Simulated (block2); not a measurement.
# SiO (SMILES O=[Si]) at DMRG/STO-6G

Aim: the vertical ionisation energy of SiO at DMRG/STO-6G, from 2 runs. The job is set up through a Python script.

Program for the calculation: block2 0.5.4.

5 further runs of the same task are left out: 5 set aside as unsound or not needed.

**What is known from experiment.**

The adiabatic ionisation energy of gaseous SiO is estimated as $11.59 \pm 0.01$ eV from 1+1 REMPI of a laser-ablated plume in a Paul trap, allowing for a lowering of the threshold by the trap field of at most about 17 meV [1]. An earlier photoelectron value, quoted in the same work, is $11.61 \pm 0.01$ eV [1]. The two agree within their uncertainties, though the photoelectron value is reported to disagree with an earlier fit to a Rydberg series [1].

The $A\,^1\Pi \leftarrow X\,^1\Sigma^+$ absorption of SiO in solid neon is a vibrational progression that starts at about 235 nm at 6 K [2] and extends to shorter wavelengths. A very weak progression from laser-vaporised $\mathrm{Mg_2SiO_4}$, also in neon, originates at 234 nm at 6.3 K [3]. In the gas, REMPI places the (5,0) band at 213.977 nm and the (6,0) band at 210.47 nm [1]. These are origins and single vibronic bands, not vertical excitation energies.

The Si–O stretching fundamental in solid neon lies at 1228 $\mathrm{cm^{-1}}$ at 6.3 K [3]; a second study, at 6.5 K, finds 1228.5 $\mathrm{cm^{-1}}$ in one experiment and 1228.0 $\mathrm{cm^{-1}}$ in the others [4]. Anharmonicity puts the harmonic wavenumber of the free molecule roughly 12 $\mathrm{cm^{-1}}$ above its fundamental.

Sources

[1] "IP determination and 1+1 REMPI spectrum of SiO at 210-220 nm with implications for SiO$^{+}$ ion trap loading" (2017, arXiv:1710.08905)
[2] "Formation of silicon oxide grains at low temperature" (2013, arXiv:1312.5517)
[3] "Cold condensation of dust in the ISM" (2015, arXiv:1502.00388)
[4] "Separate silicate and carbonaceous solids formed from mixed atomic and molecular species diffusing in neon ice" (2020, arXiv:2002.10728)

The runs below aren't set against these values.

## 1. The structure to begin with

The species is SiO (2 atoms), meant as a singlet with charge 0. As SMILES, `O=[Si]`. The shape is that of a PBE0-D4/def2-TZVP optimisation.

Bond lengths: O1–Si2 1.509 Å.

## 2. The energy at DMRG/STO-6G

Contents of run_dmrg.py:

```python
import numpy as np
from pyscf import cc, dft, gto, mcscf, mp, scf
from pyblock2._pyscf.ao2mo import integrals as itg
from pyblock2.driver.core import DMRGDriver, SymmetryTypes

geom = """
O     -1.21074753     0.43747160    -0.61227126
Si     1.21074753    -0.43747160     0.61227126
"""
mol = gto.M(
    atom=geom,
    basis="sto-6g",
    unit="bohr",
    charge=0,
    verbose=3,
)
print("nao                           : %d" % (mol.nao))
mf = scf.RHF(mol)
mf.conv_tol = 1e-10
mf.max_cycle = 200
mf.kernel()
if not mf.converged:
    mf = mf.newton().run(mf.mo_coeff, mf.mo_occ)
print(f"E(HF)                         : {mf.e_tot:.10f}")
# single-reference ladder for comparison
ref = mf
pt = mp.MP2(ref, frozen=6).run()
mycc = cc.CCSD(ref, frozen=6)
mycc.max_cycle = 150
mycc.kernel()
print("E(MP2)                        : %.10f" % (pt.e_tot))
if mycc.converged:
    print("CCSD total energy             : %.10f" % (mycc.e_tot))
    print(f"CCSD(T) total energy          : {mycc.e_tot + mycc.ccsd_t():.10f}")
    print(f"T1                            : {mycc.get_t1_diagnostic():.4f}")
# a few density functionals on the same geometry and basis
ks = dft.RKS(mol, xc="bhandhlyp").set(conv_tol=1e-9, verbose=3).run()
if ks.converged:
    print(f"E(BHLYP)                      : {ks.e_tot:.8f}")
ks = dft.RKS(mol, xc="lda,vwn5").set(conv_tol=1e-9, verbose=3).run()
if ks.converged:
    print("E(SVWN5)                      : %.8f" % (ks.e_tot))
ks = dft.RKS(mol, xc="r2scan").set(conv_tol=1e-9, verbose=3).run()
if ks.converged:
    print(f"E(r2SCAN)                     : {ks.e_tot:.8f}")
ks = dft.RKS(mol, xc="m062x").set(conv_tol=1e-9, verbose=3).run()
if ks.converged:
    print("E(M06-2X)                     : %.8f" % (ks.e_tot))
# CCSD natural orbitals
occ_no, mo = mcscf.addons.make_natural_orbitals(cc.CCSD(mf, frozen=6).run())
mf.mo_coeff = mo
ncas, n_elec, spin, ecore, h1e, g2e, orb_sym = itg.get_rhf_integrals(mf, ncore=6, ncas=8, pg_symm=False, g2e_symm=1)
driver = DMRGDriver(scratch="./tmp", symm_type=SymmetryTypes.SU2, stack_mem=1500 << 20, n_threads=1)
# orbital ordering
idx = driver.orbital_reordering(h1e, g2e, method="fiedler")
print("orbital order:", idx.tolist())
h1e = h1e[np.ix_(idx, idx)]
g2e = g2e[np.ix_(idx, idx, idx, idx)]
orb_sym = np.array(orb_sym)[idx]
driver.initialize_system(n_sites=ncas, n_elec=n_elec, spin=spin, orb_sym=orb_sym)
mpo = driver.get_qc_mpo(h1e=h1e, g2e=g2e, ecore=ecore, iprint=1)
occs = np.array([1.8] * 5 + [0.2] * 3)[idx]
ket = driver.get_random_mps(tag="GS", bond_dim=25, nroots=1, occs=occs)
bond_dims = [25] * 4 + [50] * 3 + [100] * 2
noises = [0.0001] * 4 + [0.0001] * 3 + [1e-05] * 2 + [0]
thrds = [1e-07] * 9
e = driver.dmrg(mpo, ket, n_sweeps=15, tol=1e-07, bond_dims=bond_dims, noises=noises, thrds=thrds, iprint=1)
ms, dws, es = driver.get_dmrg_results()
print("max discarded weight          : %.3e" % (dws[-1]))
print("total energy                  : %.10f" % (e))
dm1 = driver.get_1pdm(ket)
print("NOONs                         :", np.round(np.linalg.eigvalsh(dm1)[::-1], 5).tolist())
c_act = mf.mo_coeff[:, 6:14][:, idx]
dm_ao = c_act @ dm1 @ c_act.T + 2 * mf.mo_coeff[:, :6] @ mf.mo_coeff[:, :6].T
print("dipole moment (debye)         :", np.round(scf.hf.dip_moment(mol, dm_ao, verbose=0), 4).tolist())
print(f"max block entropy             : {max(driver.get_bipartite_entanglement(ket)):.4f}")
csf, coef = driver.get_csf_coefficients(ket, cutoff=0.08, iprint=1)
print(f"c0^2                          : {np.max(np.abs(coef)) ** 2:.4f}")
# FCI check
ci = mcscf.CASCI(mf, 8, (5, 5))
ci.fix_spin_(ss=0)
ci.fcisolver.conv_tol = 1e-10
ci.fcisolver.max_cycle = 200
ci.kernel()
print("E(FCI)                        : %.10f" % (ci.e_tot))
```

The run is started by

```console
$ python run_dmrg.py
```

The program printed:

```text
nao                           : 14
converged SCF energy = -362.392821275143
E(HF)                         : -362.3928212751
E(RMP2) = -362.534461161015  E_corr = -0.141639885872855
E(SCS-RMP2) = -362.529083736367  E_corr = -0.136262461224793
E(CCSD) = -362.5228292989024  E_corr = -0.1300080237598056
E(MP2)                        : -362.5344611610
CCSD total energy             : -362.5228292989
CCSD(T) correction = -0.017122540138379
CCSD(T) total energy          : -362.5399518390
T1                            : 0.0389
converged SCF energy = -363.25588214323
E(BHLYP)                      : -363.25588214
converged SCF energy = -361.56503576485
E(SVWN5)                      : -361.56503576
converged SCF energy = -363.264260151158
E(r2SCAN)                     : -363.26426015
converged SCF energy = -363.233899942745
E(M06-2X)                     : -363.23389994
E(CCSD) = -362.5228292989024  E_corr = -0.1300080237598056
orbital order: [5, 4, 0, 1, 2, 7, 3, 6]
integral symmetrize error =  0.0
integral cutoff error =  0.0
mpo terms =       2644

Build MPO | Nsites =     8 | Nterms =       2644 | Algorithm = FastBIP | Cutoff = 1.00e-20
 Site =     0 /     8 .. Mmpo =    14 DW = 0.00e+00 NNZ =       14 SPT = 0.0000 Tmvc = 0.000 T = 0.001
 Site =     1 /     8 .. Mmpo =    38 DW = 0.00e+00 NNZ =      143 SPT = 0.7312 Tmvc = 0.000 T = 0.001
 Site =     2 /     8 .. Mmpo =    60 DW = 0.00e+00 NNZ =      268 SPT = 0.8825 Tmvc = 0.000 T = 0.001
 Site =     3 /     8 .. Mmpo =    90 DW = 0.00e+00 NNZ =      422 SPT = 0.9219 Tmvc = 0.000 T = 0.001
 Site =     4 /     8 .. Mmpo =    60 DW = 0.00e+00 NNZ =     1243 SPT = 0.7698 Tmvc = 0.000 T = 0.002
 Site =     5 /     8 .. Mmpo =    38 DW = 0.00e+00 NNZ =      268 SPT = 0.8825 Tmvc = 0.000 T = 0.001
 Site =     6 /     8 .. Mmpo =    14 DW = 0.00e+00 NNZ =      142 SPT = 0.7331 Tmvc = 0.000 T = 0.000
 Site =     7 /     8 .. Mmpo =     1 DW = 0.00e+00 NNZ =       14 SPT = 0.0000 Tmvc = 0.000 T = 0.000
Ttotal =      0.006 Tmvc-total = 0.001 MPO bond dimension =    90 MaxDW = 0.00e+00
NNZ =         2514 SIZE =        16452 SPT = 0.8472

Rank =     0 Ttotal =      0.007 MPO method = FastBipartite bond dimension =      90 NNZ =         2514 SIZE =        16452 SPT = 0.8472

Sweep =    0 | Direction =  forward | Bond dimension =   25 | Noise =  1.00e-04 | Dav threshold =  1.00e-07
Time elapsed =      0.042 | E =    -362.5266149484 | DW = 3.45062e-07

Sweep =    1 | Direction = backward | Bond dimension =   25 | Noise =  1.00e-04 | Dav threshold =  1.00e-07
Time elapsed =      0.105 | E =    -362.5391588212 | DE = -1.25e-02 | DW = 4.30721e-05

Sweep =    2 | Direction =  forward | Bond dimension =   25 | Noise =  1.00e-04 | Dav threshold =  1.00e-07
Time elapsed =      0.171 | E =    -362.5393997946 | DE = -2.41e-04 | DW = 6.99890e-05

Sweep =    3 | Direction = backward | Bond dimension =   25 | Noise =  1.00e-04 | Dav threshold =  1.00e-07
Time elapsed =      0.234 | E =    -362.5393997962 | DE = -1.59e-09 | DW = 5.95285e-05

Sweep =    4 | Direction =  forward | Bond dimension =   50 | Noise =  1.00e-04 | Dav threshold =  1.00e-07
Time elapsed =      0.320 | E =    -362.5395372275 | DE = -1.37e-04 | DW = 3.00610e-07

Sweep =    5 | Direction = backward | Bond dimension =   50 | Noise =  1.00e-04 | Dav threshold =  1.00e-07
Time elapsed =      0.410 | E =    -362.5395487283 | DE = -1.15e-05 | DW = 1.43583e-06

Sweep =    6 | Direction =  forward | Bond dimension =   50 | Noise =  1.00e-04 | Dav threshold =  1.00e-07
Time elapsed =      0.504 | E =    -362.5395494605 | DE = -7.32e-07 | DW = 9.87105e-07

Sweep =    7 | Direction = backward | Bond dimension =  100 | Noise =  1.00e-05 | Dav threshold =  1.00e-07
Time elapsed =      0.619 | E =    -362.5395494602 | DE = 3.34e-10 | DW = 2.30383e-10

Sweep =    8 | Direction =  forward | Bond dimension =  100 | Noise =  1.00e-05 | Dav threshold =  1.00e-07
Time elapsed =      0.759 | E =    -362.5395494602 | DE = -1.56e-13 | DW = 9.59559e-10

Sweep =    9 | Direction = backward | Bond dimension =  100 | Noise =  0.00e+00 | Dav threshold =  1.00e-08
Time elapsed =      0.877 | E =    -362.5395494726 | DE = -1.24e-08 | DW = 6.39554e-20

max discarded weight          : 6.396e-20
total energy                  : -362.5395494726
NOONs                         : [1.99835, 1.97931, 1.95989, 1.91112, 1.91112, 0.10243, 0.10243, 0.03534]
dipole moment (debye)         : [0.8912, -0.322, 0.4507]
max block entropy             : 0.3855
DTRIE T =      0.001
Number of CSF =          4 (cutoff =      0.08)
Sum of weights of included CSF =    0.946417481063835

CSF          0 02222020  =   -0.942217215553788
CSF          1 +-2220+-  =    0.157463489389082
CSF          2 20222020  =    0.130095270317679
CSF          3 02222002  =    0.130094849737748
c0^2                          : 0.8878
CASCI E = -362.539549474706  E(CI) = -27.6130136796704  S^2 = 0.0000000
E(FCI)                        : -362.5395494747
```

It took 4.2 s on 1 thread of Arm Neoverse V2, shared host; peak memory 0.25 GiB.

## 3. The doublet cation: the energy at DMRG/STO-6G

Contents of job.py:

```python
import numpy as np
from pyscf import cc, dft, gto, mcscf, mp, scf
from pyblock2._pyscf.ao2mo import integrals as itg
from pyblock2.driver.core import DMRGDriver, SymmetryTypes

geom = """
O
Si 1 1.508728
"""
mol = gto.M(
    atom=geom,
    basis="sto-6g",
    charge=1,
    spin=1,
    verbose=3,
    max_memory=2000,
)
print("basis functions          = %d" % (mol.nao))
mf = scf.ROHF(mol)
mf.conv_tol = 1e-10
mf.max_cycle = 200
mf.kernel()
if not mf.converged:
    mf = mf.newton().run(mf.mo_coeff, mf.mo_occ)
print(f"SCF energy               = {mf.e_tot:.10f}")
# single-reference ladder for comparison
ref = scf.UHF(mol).run(mf.make_rdm1(), conv_tol=1e-10)
pt = mp.MP2(ref, frozen=6).run()
mycc = cc.CCSD(ref, frozen=6)
mycc.max_cycle = 150
mycc.kernel()
print("E(MP2)                   = %.10f" % (pt.e_tot))
if mycc.converged:
    print(f"CCSD total energy        = {mycc.e_tot:.10f}")
    print("CCSD(T) total energy     = %.10f" % (mycc.e_tot + mycc.ccsd_t()))
# a few density functionals on the same geometry and basis
ks = dft.UKS(mol, xc="bhandhlyp").set(conv_tol=1e-9, verbose=3).run(mf.make_rdm1())
if ks.converged:
    print("E(BHLYP)                 = %.8f" % (ks.e_tot))
ks = dft.UKS(mol, xc="lda,vwn5").set(conv_tol=1e-9, verbose=3).run(mf.make_rdm1())
if ks.converged:
    print("E(SVWN5)                 = %.8f" % (ks.e_tot))
ks = dft.UKS(mol, xc="r2scan").set(conv_tol=1e-9, verbose=3).run(mf.make_rdm1())
if ks.converged:
    print(f"E(r2SCAN)                = {ks.e_tot:.8f}")
ks = dft.UKS(mol, xc="m062x").set(conv_tol=1e-9, verbose=3).run(mf.make_rdm1())
if ks.converged:
    print(f"E(M06-2X)                = {ks.e_tot:.8f}")
# rotate to MP2 natural orbitals
occ_no, mo = mcscf.addons.make_natural_orbitals(mp.MP2(mf.to_uhf(), frozen=6).run())
mf.mo_coeff = mo
ncas, n_elec, spin, ecore, h1e, g2e, orb_sym = itg.get_rhf_integrals(mf, ncore=6, ncas=8, pg_symm=False, g2e_symm=1)
dmrg = DMRGDriver(scratch="./tmp", symm_type=SymmetryTypes.SU2, stack_mem=1500 << 20, n_threads=1)
# order the orbitals along the chain
idx = dmrg.orbital_reordering(h1e, g2e, method="fiedler")
print("orbital order:", idx.tolist())
h1e = h1e[np.ix_(idx, idx)]
g2e = g2e[np.ix_(idx, idx, idx, idx)]
orb_sym = np.array(orb_sym)[idx]
dmrg.initialize_system(n_sites=ncas, n_elec=n_elec, spin=spin, orb_sym=orb_sym)
mpo = dmrg.get_qc_mpo(h1e=h1e, g2e=g2e, ecore=ecore, iprint=1)
occs = np.array([1.7] * 4 + [1.0] * 1 + [0.3] * 3)[idx]
psi = dmrg.get_random_mps(tag="GS", bond_dim=25, nroots=1, occs=occs)
bond_dims = [25] * 4 + [50] * 2 + [75] * 4 + [100] * 4
noises = [0.001] * 4 + [0.0001] * 2 + [0.0001] * 4 + [1e-05] * 4 + [0]
thrds = [1e-09] * 14
e = dmrg.dmrg(mpo, psi, n_sweeps=20, tol=1e-06, bond_dims=bond_dims, noises=noises, thrds=thrds, iprint=2)
ms, dws, es = dmrg.get_dmrg_results()
print("DW                       = %.3e" % (dws[-1]))
print("total energy             = %.10f" % (e))
dm1 = dmrg.get_1pdm(psi)
print("occupation numbers       =", np.round(np.linalg.eigvalsh(dm1)[::-1], 5).tolist())
c_act = mf.mo_coeff[:, 6:14][:, idx]
dm_ao = c_act @ dm1 @ c_act.T + 2 * mf.mo_coeff[:, :6] @ mf.mo_coeff[:, :6].T
print("dipole moment (debye)    =", np.round(scf.hf.dip_moment(mol, dm_ao, verbose=0), 4).tolist())
print(f"largest bipartite entropy = {max(dmrg.get_bipartite_entanglement(psi)):.4f}")
# FCI check
ci = mcscf.CASCI(mf, 8, (5, 4))
ci.fix_spin_(ss=0.75)
ci.fcisolver.conv_tol = 1e-10
ci.fcisolver.max_cycle = 200
ci.kernel()
print(f"E(FCI)                   = {ci.e_tot:.10f}")
```

The run is started by

```console
$ python job.py
```

The program printed:

```text
basis functions          = 14
converged SCF energy = -362.148494724873
SCF energy               = -362.1484947249
converged SCF energy = -362.153948650617  <S^2> = 0.78916544  2S+1 = 2.0387893
E(UMP2) = -362.233322927352  E_corr = -0.0793742767343174
E(SCS-UMP2) = -362.231007816136  E_corr = -0.077059165519145
E(UCCSD) = -362.2654459461173  E_corr = -0.1114972955001224
E(MP2)                   = -362.2333229274
CCSD total energy        = -362.2654459461
UCCSD(T) correction = -0.0131184185088299
CCSD(T) total energy     = -362.2785643646
converged SCF energy = -362.959921370112  <S^2> = 0.76790665  2S+1 = 2.0178272
E(BHLYP)                 = -362.95992137
converged SCF energy = -361.257534348799  <S^2> = 0.75148382  2S+1 = 2.0014833
E(SVWN5)                 = -361.25753435
converged SCF energy = -362.959066276999  <S^2> = 0.75557368  2S+1 = 2.0055659
E(r2SCAN)                = -362.95906628
converged SCF energy = -362.926626826531  <S^2> = 0.75857579  2S+1 = 2.0085575
E(M06-2X)                = -362.92662683
E(UMP2) = -362.225886977883  E_corr = -0.0773922530105793
E(SCS-UMP2) = -362.224798273646  E_corr = -0.0763035487731524
orbital order: [6, 3, 0, 4, 7, 1, 2, 5]
integral symmetrize error =  0.0
integral cutoff error =  0.0
mpo terms =       2624

[... 40 lines left out ...]
 <-- Site =    6-   7 .. Mmps =    3 Ndav =   1 E =   -362.2693900781 Error = 0.00e+00 FLOPS = 1.19e+08 Tdav = 0.00 T = 0.00
[... 18 lines left out ...]
 --> Site =    3-   4 .. Mmps =   25 Ndav =   9 E =   -362.2806974887 Error = 4.00e-04 FLOPS = 2.38e+09 Tdav = 0.01 T = 0.03
[... 18 lines left out ...]
 <-- Site =    0-   1 .. Mmps =   25 Ndav =   3 E =   -362.2802888869 Error = 2.03e-19 FLOPS = 2.27e+08 Tdav = 0.00 T = 0.01
[... 27 lines left out ...]
 <-- Site =    4-   5 .. Mmps =   35 Ndav =   4 E =   -362.2807962610 Error = 0.00e+00 FLOPS = 2.22e+09 Tdav = 0.00 T = 0.03
[... 18 lines left out ...]
 --> Site =    5-   6 .. Mmps =   75 Ndav =   1 E =   -362.2808302874 Error = 1.75e-19 FLOPS = 1.21e+09 Tdav = 0.00 T = 0.02
[... 27 lines left out ...]
 --> Site =    1-   2 .. Mmps =   15 Ndav =   1 E =   -362.2808312110 Error = 0.00e+00 FLOPS = 1.38e+09 Tdav = 0.00 T = 0.01
[... 18 lines left out ...]
 <-- Site =    2-   3 .. Mmps =   75 Ndav =   4 E =   -362.2808312707 Error = 1.69e-07 FLOPS = 2.66e+09 Tdav = 0.00 T = 0.03
[... 27 lines left out ...]
 <-- Site =    6-   7 .. Mmps =    3 Ndav =   1 E =   -362.2808317878 Error = 0.00e+00 FLOPS = 7.31e+08 Tdav = 0.00 T = 0.00
[... 18 lines left out ...]
 --> Site =    3-   4 .. Mmps =  100 Ndav =   3 E =   -362.2808318334 Error = 4.31e-08 FLOPS = 3.34e+09 Tdav = 0.01 T = 0.04
[... 13 lines left out ...]
 <-- Site =    5-   6 .. Mmps =   10 Ndav =   1 E =   -362.2808317832 Error = 0.00e+00 FLOPS = 1.59e+09 Tdav = 0.00 T = 0.01
 <-- Site =    4-   5 .. Mmps =   35 Ndav =   1 E =   -362.2808317832 Error = 0.00e+00 FLOPS = 2.43e+09 Tdav = 0.00 T = 0.05
 <-- Site =    3-   4 .. Mmps =  100 Ndav =   4 E =   -362.2808318334 Error = 5.60e-09 FLOPS = 3.46e+09 Tdav = 0.01 T = 0.04
 <-- Site =    2-   3 .. Mmps =  100 Ndav =   2 E =   -362.2808318239 Error = 7.25e-09 FLOPS = 2.82e+09 Tdav = 0.00 T = 0.03
 <-- Site =    1-   2 .. Mmps =  100 Ndav =   1 E =   -362.2808318210 Error = 5.45e-13 FLOPS = 1.66e+09 Tdav = 0.00 T = 0.02
 <-- Site =    0-   1 .. Mmps =   70 Ndav =   1 E =   -362.2808318210 Error = 1.18e-20 FLOPS = 8.29e+08 Tdav = 0.00 T = 0.01
[... 8 lines left out ...]
Sweep =   14 | Direction =  forward | Bond dimension =  100 | Noise =  0.00e+00 | Dav threshold =  1.00e-07
 --> Site =    0-   1 .. Mmps =    4 Ndav =   1 E =   -362.2808318210 Error = 0.00e+00 FLOPS = 7.37e+08 Tdav = 0.00 T = 0.00
 --> Site =    1-   2 .. Mmps =   15 Ndav =   1 E =   -362.2808318210 Error = 0.00e+00 FLOPS = 1.71e+09 Tdav = 0.00 T = 0.02
 --> Site =    2-   3 .. Mmps =   56 Ndav =   1 E =   -362.2808318210 Error = 0.00e+00 FLOPS = 2.76e+09 Tdav = 0.00 T = 0.02
 --> Site =    3-   4 .. Mmps =  100 Ndav =   1 E =   -362.2808318210 Error = 5.92e-19 FLOPS = 3.27e+09 Tdav = 0.00 T = 0.03
 --> Site =    4-   5 .. Mmps =   85 Ndav =   1 E =   -362.2808318210 Error = 1.01e-19 FLOPS = 2.54e+09 Tdav = 0.00 T = 0.05
 --> Site =    5-   6 .. Mmps =   38 Ndav =   1 E =   -362.2808318210 Error = 4.71e-20 FLOPS = 1.51e+09 Tdav = 0.00 T = 0.02
 --> Site =    6-   7 .. Mmps =   12 Ndav =   1 E =   -362.2808318210 Error = 5.61e-21 FLOPS = 3.03e+08 Tdav = 0.00 T = 0.01
Time elapsed =      1.984 | E =    -362.2808318210 | DE = 1.24e-08 | DW = 5.91675e-19
Time sweep =        0.154 | 18.5 MFLOP/SWP
 | Dmem = 841 KB (4%) | Imem = 81.4 KB (96%) | Hmem = 6.38 MB | Wmem = 18.4 KB | Pmem = 0 B
 | Tread = 0.003 | Twrite = 0.002 | Tfpread = 0.003 | Tfpwrite = 0.002 | Tmporead = 0.000
 | data = 1.48 MB | cpsd = 1.12 MB | Tasync = 0.000
 | Trot = 0.007 | Tctr = 0.000 | Tint = 0.000 | Tmid = 0.000 | Tdctr = 0.002 | Tdiag = 0.002 | Tinfo = 0.012
 | Teff = 0.115 | Tprt = 0.000 | Teig = 0.007 | Tblk = 0.131 | Tmve = 0.023 | Tdm = 0.000 | Tsplt = 0.003 | Tsvd = 0.000 | Torth = 0.000

DW                       = 5.917e-19
total energy             = -362.2808318210
occupation numbers       = [1.99376, 1.91055, 1.90784, 1.90784, 1.04394, 0.10344, 0.10344, 0.0292]
dipole moment (debye)    = [7.3755, -0.0, -0.0]
largest bipartite entropy = 0.8845
CASCI E = -362.248898527223  E(CI) = -27.3177363747280  S^2 = 0.7500000
E(FCI)                   = -362.2488985272
```

Wall time 6.6 s (1 thread of Arm Neoverse V2, shared host); peak memory 0.25 GiB.

## 4. Summary of results

Level: DMRG/STO-6G, 6 core orbitals frozen.

| quantity | value |
| --- | --- |
| run 1, DMRG/STO-6G: total energy | -362.53955 Eh |
| run 1, DMRG/STO-6G: dipole moment (of the density that the program reports) | 1.05 D |
| run 1, DMRG/STO-6G: T1 diagnostic of the CCSD step | 0.039 |
| doublet cation: total energy | -362.28083 Eh |
| vertical ionisation energy (to the doublet cation) | 7.040 eV |

Removing an electron at fixed nuclei costs 7.04 eV (162 kcal/mol). In a minimal basis such a difference can be off by several eV, whatever the method. The T1 diagnostic (run 1, DMRG/STO-6G) of 0.039 is above the customary mark for such species, so a single reference may not serve.
